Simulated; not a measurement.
CoP₃:
```
CoP3
1.0
   -3.84514     3.84514     3.84514
    3.84514    -3.84514     3.84514
    3.84514     3.84514    -3.84514
Co P
4 12
Direct
  0.00000   0.00000   0.50000
  0.50000   0.50000   0.50000
  0.00000   0.50000   0.00000
  0.50000   0.00000   0.00000
  0.85446   0.65219   0.50665
  0.14554   0.34781   0.49335
  0.14554   0.65219   0.79773
  0.85446   0.34781   0.20227
  0.50665   0.85446   0.65219
  0.49335   0.14554   0.34781
  0.79773   0.14554   0.65219
  0.20227   0.85446   0.34781
  0.65219   0.50665   0.85446
  0.34781   0.49335   0.14554
  0.65219   0.79773   0.14554
  0.34781   0.20227   0.85446
```

Relaxed with r²SCAN. Special points in fractions of this cell's reciprocal vectors: Γ (0.000, 0.000, 0.000); H (0.500, -0.500, 0.500); N (0.000, 0.000, 0.500); P (0.250, 0.250, 0.250).

Problem. List the band energies nearest the Fermi level at these points for DFT-r²SCAN with PAW potentials.

Solution. In eV from the Fermi level; about four levels below and three above (degenerate sets whole), none deeper than 8.9 eV; points with the same levels are listed once.

| k | below | above |
|---|---|---|
| Γ | -2.09 -2.09 -1.85 -1.85 -1.68 | 0.11 0.18 0.18 |
| H | -2.45 -2.35 -2.35 -2.35 | 0.05 0.05 0.05 |
| N | -2.04 -1.95 -1.60 -1.59 | 0.35 0.63 1.08 |
| P | -1.85 -1.85 -1.85 -1.41 | 0.77 0.77 0.77 |

Space group Im-3. The workflow started from a Materials Project entry (that database holds measured and hypothetical structures alike); the Crystallography Open Database files this formula in space group No. 204, but the cells were not matched. Its standing as an ambient phase is unchecked. The cell was relaxed with r²SCAN under the symmetry of its start; whether a distortion lowers the energy is not shown. The run is not spin-polarised. The measured gap is 0.43 eV (temperature not stated; as given in Sangtae Kim, Miso Lee, Changho Hong et al., Scientific Data (2020), doi:10.1038/s41597-020-00723-8), which this level misses. The Fermi level of a semimetal is unsure by some 0.05 eV on such meshes.

Potentials: the later of the program's two PAW sets.
